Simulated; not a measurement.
# NO+ (singlet): one geometry, many settings

What do other methods and options give for NO+ (singlet) at this geometry, and how long do they take?

Computed with an electronic-structure code, Gaussian basis. Level: the settings change from run to run.

17 further runs of the same task are left out: 7 that didn't finish, 10 set aside as unsound or not needed.

### 1 The geometry

The geometry is a PBE0/def2-TZVP stationary point (not a proven minimum) of the parent state, kept for this charge and spin.

2 atoms, charge 1, spin multiplicity 1.

Atoms are counted from 1 here; the program's logs count them from 0.

Bond lengths: N1–O2 1.140 Å.

### 2 HF/6-31++G**

Contents of in.yaml:

```yaml
crystal:
  periodic: [false, false, false]
  atoms:
    - {symbol: N, position_ang: [0.000000, 0.000000, 0.000000]}
    - {symbol: O, position_ang: [0.000000, 0.000000, 1.139769]}
basis:
  gaussian: {orbitals: "6-31++G**"}
total_charge: 1
magnetization: {spin_polarized: true, initial_magnetization: 0}
hamiltonian: {xc: hf}
output: {forces: true, orbitals: {seedname: orbitals}}
```

The run is started by

```
$ dft run in.yaml --threads 1 --pin off --events-out ev --progress --plain --max-ram 2393MiB
```

Standard output:

```text
Functional definition: HF
  name "HF"
  cite "Fock, Z. Phys. 61, 126 (1930) doi:10.1007/BF01340294"
  parent pbe
  exchange = exact_x
  correlation = 0
343 factors; integrals over basis functions are off by at most 5.4e-4 eV
mean field evaluation 1: about -3504.2699 eV, gradient 2.9e1 eV
mean field evaluation 2: about -3504.2758 eV, gradient 2.9e1 eV
mean field evaluation 4: about -3506.9990 eV, gradient 1.4e0 eV
mean field evaluation 8: about -3507.0115 eV, gradient 1.2e-5 eV
mean field evaluation 16: about -3507.1001 eV, gradient 2.6e-3 eV
mean field -3507.10009157 eV, -128.8835511673 hartree, gradient 3.4e-5 eV, S^2 0.328737; 1 other end points of the search recorded, 0 dependent functions left out
the calculation of the forces begins
reference -3507.10009157 eV, -128.8835511673 hartree; 7, 7 occupied and 31, 31 virtual orbitals, 343 factors
Total energy: -3507.10009157 eV, -128.8835511673 hartree
Atom 0 at     0.000000     0.000000     0.000000 Å, force    -0.000000     0.000000    11.288808 eV/Å
Atom 1 at     0.000000     0.000000     1.139769 Å, force     0.000000    -0.000000   -11.288808 eV/Å
Dipole moment:    -0.000000     0.000000    -0.131662 e Å
```

Run time: 0.27 s. Hardware: 1 thread of Arm Neoverse V1, shared host.

From the report: ⟨S²⟩ of the determinant 0.329 (pure singlet: 0.00).

### 3 CCSDT on UHF/cc-pVDZ

Contents of in.yaml:

```yaml
crystal:
  periodic: [false, false, false]
  atoms:
    - {symbol: N, position_ang: [0.000000, 0.000000, 0.000000]}
    - {symbol: O, position_ang: [0.000000, 0.000000, 1.139769]}
basis:
  gaussian: {orbitals: cc-pVDZ}
total_charge: 1
magnetization: {spin_polarized: true, initial_magnetization: 0}
correlation: {method: ccsdt, electrons: outside_noble_gas, diis_vectors: 4}
```

Launched as before.

Standard output:

```text
Functional definition: HF
  name "HF"
  cite "Fock, Z. Phys. 61, 126 (1930) doi:10.1007/BF01340294"
  parent pbe
  exchange = exact_x
  correlation = 0
459 factors; integrals over basis functions are off by at most 1.7e-7 eV
mean field evaluation 1: about -3504.7556 eV, gradient 2.8e1 eV
mean field evaluation 2: about -3504.7599 eV, gradient 2.8e1 eV
mean field evaluation 4: about -3507.3671 eV, gradient 1.2e0 eV
mean field evaluation 8: about -3507.3772 eV, gradient 3.2e-4 eV
mean field evaluation 16: about -3507.4658 eV, gradient 2.4e-3 eV
mean field evaluation 32: about -3507.3772 eV, gradient 3.8e-5 eV
mean field -3507.46575866 eV, -128.8969891851 hartree, gradient 1.9e-6 eV, S^2 0.328310; 2 other end points of the search recorded, 0 dependent functions left out
determinant -3507.46575866 eV, -128.8969891851 hartree, with singles and doubles -3517.06861584 eV, -129.2498876774 hartree
determinant -3507.37723952 eV, -128.8937361665 hartree, with singles and doubles -3517.07184870 eV, -129.2500064829 hartree
determinant -3507.46575866 eV, -128.8969891851 hartree, with singles and doubles -3517.06840070 eV, -129.2498797710 hartree
determinant -3507.37723952 eV, -128.8937361665 hartree, with singles and doubles -3517.07119699 eV, -129.2499825328 hartree
2 core orbitals not correlated: weight in the atoms' cores, before any rotation towards them, 1.000 or more for the frozen orbitals, at most 0.000 for the correlated occupied ones
reference -3507.37723952 eV, -128.8937361665 hartree; 5, 5 occupied and 21, 21 virtual orbitals, 459 factors
second order -10.02616404 eV of doubles, -0.00000000 eV of singles
cycle   1  -8.96945786 eV  change     1.1e0 eV  update   1.5e-1
cycle   2  -9.77399850 eV  change   -8.0e-1 eV  update   1.0e-1
cycle   3  -10.08559672 eV  change   -3.1e-1 eV  update   2.4e-2
cycle   4  -10.15361525 eV  change   -6.8e-2 eV  update   1.0e-2
cycle   5  -10.14341250 eV  change    1.0e-2 eV  update   3.8e-3
cycle   6  -10.14691878 eV  change   -3.5e-3 eV  update   1.1e-3
cycle   7  -10.14745523 eV  change   -5.4e-4 eV  update   4.4e-4
cycle   8  -10.14718265 eV  change    2.7e-4 eV  update   2.0e-4
cycle   9  -10.14764459 eV  change   -4.6e-4 eV  update   7.7e-5
cycle  10  -10.14768034 eV  change   -3.6e-5 eV  update   2.5e-5
cycle  11  -10.14770734 eV  change   -2.7e-5 eV  update   1.0e-5
cycle  12  -10.14772090 eV  change   -1.4e-5 eV  update   4.4e-6
cycle  13  -10.14772469 eV  change   -3.8e-6 eV  update   2.1e-6
cycle  14  -10.14772835 eV  change   -3.7e-6 eV  update   9.8e-7
cycle  15  -10.14772829 eV  change    6.2e-8 eV  update   5.6e-7
Total energy: -3517.52496781 eV, -129.2666583028 hartree
```

Wall time 2.9 s (1 thread of Arm Neoverse V1, shared host).

From the report: ⟨S²⟩ of the determinant 0.000 (pure singlet: 0.00); correlation -10.1477 eV; T1 0.019; largest double amplitude 0.13.

### 4 MP2 on UHF/6-31G

Contents of in.yaml:

```yaml
crystal:
  periodic: [false, false, false]
  atoms:
    - {symbol: N, position_ang: [0.000000, 0.000000, 0.000000]}
    - {symbol: O, position_ang: [0.000000, 0.000000, 1.139769]}
basis:
  gaussian: {orbitals: 6-31G}
total_charge: 1
magnetization: {spin_polarized: true, initial_magnetization: 0}
hamiltonian: {pseudopotentials: {relativity: none}}
correlation: {method: mp2, electrons: valence}
```

Launched as before.

Standard output:

```text
Functional definition: HF
  name "HF"
  cite "Fock, Z. Phys. 61, 126 (1930) doi:10.1007/BF01340294"
  parent pbe
  exchange = exact_x
  correlation = 0
212 factors; integrals over basis functions are off by at most 8.3e-5 eV
mean field evaluation 1: about -3501.3649 eV, gradient 2.9e1 eV
mean field evaluation 2: about -3501.3919 eV, gradient 2.9e1 eV
mean field evaluation 4: about -3504.2411 eV, gradient 9.3e-1 eV
mean field evaluation 8: about -3504.2465 eV, gradient 6.6e-4 eV
mean field evaluation 16: about -3504.4539 eV, gradient 4.0e-1 eV
mean field -3504.45717984 eV, -128.7864259527 hartree, gradient 8.4e-6 eV, S^2 0.488369; 1 other end points of the search recorded, 0 dependent functions left out
2 core orbitals not correlated: weight in the atoms' cores, before any rotation towards them, 1.000 or more for the frozen orbitals, at most 0.000 for the correlated occupied ones
reference -3504.45717984 eV, -128.7864259527 hartree; 5, 5 occupied and 11, 11 virtual orbitals, 212 factors
second order -6.20881823 eV of doubles, -0.00000000 eV of singles
Total energy: -3510.66599807 eV, -129.0145958141 hartree
```

It took 0.12 s on 1 thread of Arm Neoverse V1, shared host.

From the report: ⟨S²⟩ of the determinant 0.488 (pure singlet: 0.00).

### 5 BCCD on RHF/aug-cc-pVDZ

Contents of in.yaml:

```yaml
crystal:
  periodic: [false, false, false]
  atoms:
    - {symbol: N, position_ang: [0.000000, 0.000000, 0.000000]}
    - {symbol: O, position_ang: [0.000000, 0.000000, 1.139769]}
basis:
  gaussian: {orbitals: aug-cc-pVDZ, fitting: {mean_field: def2-universal-jkfit}}
total_charge: 1
magnetization: {spin_polarized: false}
correlation: {method: bccd, electrons: valence}
scf: {lower_state_search: light}
```

Same command.

Standard output:

```text
Functional definition: HF
  name "HF"
  cite "Fock, Z. Phys. 61, 126 (1930) doi:10.1007/BF01340294"
  parent pbe
  exchange = exact_x
  correlation = 0
154 factors; integrals over basis functions are off by at most 2.3e-1 eV
mean field evaluation 1: about -3504.8615 eV, gradient 4.0e1 eV
mean field evaluation 2: about -3503.5976 eV, gradient 5.0e1 eV
mean field evaluation 4: about -3507.5960 eV, gradient 4.5e-1 eV
mean field evaluation 8: about -3504.8615 eV, gradient 4.0e1 eV
mean field -3507.59662970 eV, -128.9017986072 hartree, gradient 2.1e-6 eV, S^2 0.000000; 0 other end points of the search recorded, 0 dependent functions left out; unrestricted orbitals would lower it
mean field evaluation 16: about -3507.6814 eV, gradient 1.1e-1 eV
2 core orbitals not correlated: weight in the atoms' cores, before any rotation towards them, 1.000 or more for the frozen orbitals, at most 0.000 for the correlated occupied ones
reference -3507.59662970 eV, -128.9017986072 hartree; 5, 5 occupied and 39, 39 virtual orbitals, 154 factors
second order -10.21468890 eV of doubles, -0.00000000 eV of singles
cycle   1  -9.07650240 eV  change     1.1e0 eV  update   1.3e-1
cycle   2  -9.65066792 eV  change   -5.7e-1 eV  update   7.6e-2
cycle   3  -9.81301545 eV  change   -1.6e-1 eV  update   2.4e-2
cycle   4  -9.83478323 eV  change   -2.2e-2 eV  update   9.7e-3
cycle   5  -9.84135968 eV  change   -6.6e-3 eV  update   2.5e-3
cycle   6  -9.84377296 eV  change   -2.4e-3 eV  update   5.8e-4
cycle   7  -9.84376896 eV  change    4.0e-6 eV  update   1.3e-4
cycle   8  -9.84390344 eV  change   -1.3e-4 eV  update   3.3e-5
cycle   9  -9.84392412 eV  change   -2.1e-5 eV  update   7.3e-6
cycle  10  -9.84392079 eV  change    3.3e-6 eV  update   1.9e-6
Total energy: -3517.44055049 eV, -129.2635560237 hartree
```

Run time: 0.36 s. Hardware: 1 thread of Arm Neoverse V1, shared host.

From the report: correlation -9.8439 eV; largest double amplitude 0.12.

### 6 CCSDT(Q)/B/6-31G

Contents of in.yaml:

```yaml
crystal:
  periodic: [false, false, false]
  atoms:
    - {symbol: N, position_ang: [0.000000, 0.000000, 0.000000]}
    - {symbol: O, position_ang: [0.000000, 0.000000, 1.139769]}
basis:
  gaussian: {orbitals: 6-31G}
total_charge: 1
magnetization: {spin_polarized: false}
hamiltonian: {xc: {name: B3LYP}}
correlation: {method: ccsdt_q_b, electrons: valence, diis_vectors: 1}
scf: {lower_state_search: off}
```

Same command.

Standard output:

```text
Functional definition: B3LYP
  name "B3LYP"
  cite "Stephens, Devlin, Chabalowski & Frisch, J. Phys. Chem. 98, 11623 (1994) doi:10.1021/j100096a001"
  cite "Becke, Phys. Rev. A 38, 3098 (1988) doi:10.1103/PhysRevA.38.3098"
  cite "Lee, Yang & Parr, Phys. Rev. B 37, 785 (1988) doi:10.1103/PhysRevB.37.785"
  cite "Vosko, Wilk & Nusair, Can. J. Phys. 58, 1200 (1980) doi:10.1139/p80-159"
  parameter a0 = 0.2
  parameter ax = 0.72
  parameter ac = 0.81
  exchange = (1 - a0 - ax)*slater_x + ax*b88_x + a0*exact_x
  correlation = (1 - ac)*vwn_rpa_c + ac*lyp_c
these checks for a lower state are left out or cut short: stability, starts, cluster_reference, orbital_swaps, neighbouring_geometries, increment
339 factors; integrals over basis functions are off by at most 5.3e-8 eV
mean field evaluation 1: about -3516.8607 eV, gradient 5.9e1 eV
mean field evaluation 2: about -3516.8508 eV, gradient 5.9e1 eV
mean field evaluation 4: about -3521.7850 eV, gradient 1.8e1 eV
mean field evaluation 8: about -3522.4343 eV, gradient 3.4e-1 eV
mean field evaluation 16: about -3522.4346 eV, gradient 2.6e-5 eV
mean field -3522.43455291 eV, -129.4470822277 hartree, gradient 5.2e-7 eV, S^2 0.000000; 0 other end points of the search recorded, 0 dependent functions left out
2 core orbitals not correlated: weight in the atoms' cores, before any rotation towards them, 1.000 or more for the frozen orbitals, at most 0.000 for the correlated occupied ones
reference -3503.95323102 eV, -128.7679061752 hartree; 5, 5 occupied and 11, 11 virtual orbitals, 339 factors
second order -8.79244875 eV of doubles, -0.26599856 eV of singles
cycle   1  -6.61151688 eV  change     2.4e0 eV  update   1.9e-1
cycle   2  -7.60829893 eV  change    -1.0e0 eV  update   1.4e-1
cycle   3  -7.89835376 eV  change   -2.9e-1 eV  update   2.3e-2
cycle   4  -7.89601828 eV  change    2.3e-3 eV  update   1.1e-2
cycle   5  -7.97732198 eV  change   -8.1e-2 eV  update   6.2e-3
cycle   6  -7.94885576 eV  change    2.8e-2 eV  update   3.6e-3
cycle   7  -7.96327527 eV  change   -1.4e-2 eV  update   2.4e-3
cycle   8  -7.96623367 eV  change   -3.0e-3 eV  update   1.4e-3
cycle   9  -7.97211855 eV  change   -5.9e-3 eV  update   8.9e-4
cycle  10  -7.97032272 eV  change    1.8e-3 eV  update   5.6e-4
cycle  11  -7.97171072 eV  change   -1.4e-3 eV  update   3.5e-4
cycle  12  -7.97192362 eV  change   -2.1e-4 eV  update   2.1e-4
cycle  13  -7.97277393 eV  change   -8.5e-4 eV  update   1.3e-4
cycle  14  -7.97245640 eV  change    3.2e-4 eV  update   8.4e-5
cycle  15  -7.97265326 eV  change   -2.0e-4 eV  update   5.0e-5
cycle  16  -7.97268545 eV  change   -3.2e-5 eV  update   3.1e-5
cycle  17  -7.97281012 eV  change   -1.2e-4 eV  update   1.8e-5
cycle  18  -7.97276347 eV  change    4.7e-5 eV  update   1.2e-5
cycle  19  -7.97279014 eV  change   -2.7e-5 eV  update   7.2e-6
cycle  20  -7.97279490 eV  change   -4.8e-6 eV  update   4.5e-6
cycle  21  -7.97281287 eV  change   -1.8e-5 eV  update   2.6e-6
cycle  22  -7.97280643 eV  change    6.4e-6 eV  update   1.8e-6
cycle  23  -7.97280966 eV  change   -3.2e-6 eV  update   9.9e-7
cycle  24  -7.97281006 eV  change   -4.0e-7 eV  update   6.1e-7
cycle  25  -7.97281290 eV  change   -2.8e-6 eV  update   3.5e-7
cycle  26  -7.97281187 eV  change    1.0e-6 eV  update   2.5e-7
perturbative correction -0.09342354 eV, -0.0034332517 hartree
Total energy: -3512.01946643 eV, -129.0643348590 hartree
Checks for a lower state left out: stability, starts, cluster_reference, orbital_swaps, neighbouring_geometries, increment
```

Wall time 0.99 s (1 thread of Arm Neoverse V1, shared host).

From the report: correlation -8.0662 eV; T1 0.007; largest double amplitude 0.14. The orbitals are Kohn-Sham ones, so correlation energy and T1 don't compare with those on Hartree-Fock orbitals.

### 7 CCSD(T) on RHF/6-31G

in.yaml, as its differences from that of step 6:

```diff
@@ -9,4 +9,3 @@
 magnetization: {spin_polarized: false}
-hamiltonian: {xc: {name: B3LYP}}
-correlation: {method: ccsdt_q_b, electrons: valence, diis_vectors: 1}
-scf: {lower_state_search: off}
+correlation: {method: ccsd_t, electrons: valence, diis_vectors: 2}
+scf: {lower_state_search: light}
```

Launched as before.

Standard output:

```text
Functional definition: HF
  name "HF"
  cite "Fock, Z. Phys. 61, 126 (1930) doi:10.1007/BF01340294"
  parent pbe
  exchange = exact_x
  correlation = 0
212 factors; integrals over basis functions are off by at most 8.3e-5 eV
mean field evaluation 1: about -3501.3649 eV, gradient 4.0e1 eV
mean field evaluation 2: about -3501.3919 eV, gradient 4.0e1 eV
mean field evaluation 4: about -3504.2411 eV, gradient 1.3e0 eV
mean field evaluation 8: about -3504.2465 eV, gradient 9.5e-4 eV
mean field evaluation 16: about -3504.2188 eV, gradient 2.8e-1 eV
mean field -3504.24648629 eV, -128.7786831074 hartree, gradient 1.8e-6 eV, S^2 0.000000; 0 other end points of the search recorded, 0 dependent functions left out; unrestricted orbitals would lower it
2 core orbitals not correlated: weight in the atoms' cores, before any rotation towards them, 1.000 or more for the frozen orbitals, at most 0.000 for the correlated occupied ones
reference -3504.24648629 eV, -128.7786831074 hartree; 5, 5 occupied and 11, 11 virtual orbitals, 212 factors
second order -8.22957685 eV of doubles, -0.00000000 eV of singles
cycle   1  -6.55729064 eV  change     1.7e0 eV  update   1.6e-1
cycle   2  -7.21358954 eV  change   -6.6e-1 eV  update   6.8e-2
cycle   3  -7.34092600 eV  change   -1.3e-1 eV  update   1.9e-2
cycle   4  -7.33721059 eV  change    3.7e-3 eV  update   7.1e-3
cycle   5  -7.37235618 eV  change   -3.5e-2 eV  update   2.8e-3
cycle   6  -7.36434184 eV  change    8.0e-3 eV  update   1.2e-3
cycle   7  -7.36500293 eV  change   -6.6e-4 eV  update   4.5e-4
cycle   8  -7.36608133 eV  change   -1.1e-3 eV  update   1.4e-4
cycle   9  -7.36554301 eV  change    5.4e-4 eV  update   4.0e-5
cycle  10  -7.36566507 eV  change   -1.2e-4 eV  update   2.0e-5
cycle  11  -7.36563523 eV  change    3.0e-5 eV  update   7.3e-6
cycle  12  -7.36561223 eV  change    2.3e-5 eV  update   3.2e-6
cycle  13  -7.36561336 eV  change   -1.1e-6 eV  update   1.3e-6
perturbative correction -0.34527958 eV, -0.0126887904 hartree
WARN: the results are in doubt because among natural orbitals full CI differs from the method by -0.090 eV
Total energy: -3511.95737922 eV, -129.0620531963 hartree
In doubt: among natural orbitals full CI differs from the method by -0.090 eV
```

Wall time 0.21 s (1 thread of Arm Neoverse V1, shared host).

From the report: correlation -7.7109 eV; T1 0.024; largest double amplitude 0.13. The program marks this result as in doubt; its last lines say why.

### 8 CCSDT(Q)/B on UHF/6-31G

Contents of in.yaml:

```yaml
crystal:
  periodic: [false, false, false]
  atoms:
    - {symbol: N, position_ang: [0.000000, 0.000000, 0.000000]}
    - {symbol: O, position_ang: [0.000000, 0.000000, 1.139769]}
basis:
  gaussian: {orbitals: 6-31G}
total_charge: 1
magnetization: {spin_polarized: true, initial_magnetization: 0}
correlation: {method: ccsdt_q_b, electrons: valence}
```

The command is unchanged.

Standard output:

```text
Functional definition: HF
  name "HF"
  cite "Fock, Z. Phys. 61, 126 (1930) doi:10.1007/BF01340294"
  parent pbe
  exchange = exact_x
  correlation = 0
339 factors; integrals over basis functions are off by at most 5.3e-8 eV
mean field evaluation 1: about -3501.3649 eV, gradient 2.9e1 eV
mean field evaluation 2: about -3501.3920 eV, gradient 2.9e1 eV
mean field evaluation 4: about -3504.2411 eV, gradient 9.3e-1 eV
mean field evaluation 8: about -3504.2465 eV, gradient 6.6e-4 eV
mean field evaluation 16: about -3504.4540 eV, gradient 4.0e-1 eV
mean field evaluation 32: about -3504.2465 eV, gradient 3.9e-4 eV
mean field -3504.45722900 eV, -128.7864277594 hartree, gradient 8.4e-6 eV, S^2 0.488375; 2 other end points of the search recorded, 0 dependent functions left out
determinant -3504.45722900 eV, -128.7864277594 hartree, with singles and doubles -3511.63741577 eV, -129.0502947564 hartree
determinant -3504.24652988 eV, -128.7786847094 hartree, with singles and doubles -3511.61402749 eV, -129.0494352528 hartree
determinant -3504.45722900 eV, -128.7864277594 hartree, with singles and doubles -3511.64058681 eV, -129.0504112897 hartree
determinant -3504.24652988 eV, -128.7786847094 hartree, with singles and doubles -3511.61217772 eV, -129.0493672749 hartree
2 core orbitals not correlated: weight in the atoms' cores, before any rotation towards them, 1.000 or more for the frozen orbitals, at most 0.000 for the correlated occupied ones
reference -3504.45722900 eV, -128.7864277594 hartree; 5, 5 occupied and 11, 11 virtual orbitals, 339 factors
second order -6.20885475 eV of doubles, -0.00000000 eV of singles
cycle   1  -5.74961963 eV  change    4.6e-1 eV  update   1.5e-1
cycle   2  -6.53000126 eV  change   -7.8e-1 eV  update   8.1e-2
cycle   3  -7.29207246 eV  change   -7.6e-1 eV  update   6.6e-2
cycle   4  -7.49957117 eV  change   -2.1e-1 eV  update   3.1e-2
cycle   5  -7.47981293 eV  change    2.0e-2 eV  update   1.5e-2
cycle   6  -7.50418842 eV  change   -2.4e-2 eV  update   2.7e-3
cycle   7  -7.50287549 eV  change    1.3e-3 eV  update   1.1e-3
cycle   8  -7.49998088 eV  change    2.9e-3 eV  update   3.5e-4
cycle   9  -7.50066546 eV  change   -6.8e-4 eV  update   1.5e-4
cycle  10  -7.50023830 eV  change    4.3e-4 eV  update   6.6e-5
cycle  11  -7.50009904 eV  change    1.4e-4 eV  update   2.4e-5
cycle  12  -7.50007575 eV  change    2.3e-5 eV  update   8.1e-6
cycle  13  -7.50007356 eV  change    2.2e-6 eV  update   3.2e-6
cycle  14  -7.50007732 eV  change   -3.8e-6 eV  update   1.5e-6
cycle  15  -7.50007405 eV  change    3.3e-6 eV  update   4.2e-7
cycle  16  -7.50007362 eV  change    4.3e-7 eV  update   1.6e-7
perturbative correction -0.07890759 eV, -0.0028998005 hartree
Total energy: -3512.03621022 eV, -129.0649501819 hartree
```

Run time: 4.1 s. Hardware: 1 thread of Arm Neoverse V1, shared host.

From the report: ⟨S²⟩ of the determinant 0.488 (pure singlet: 0.00); correlation -7.5790 eV; T1 0.094; largest double amplitude 0.15.

(Continued in part 2 of 2.)
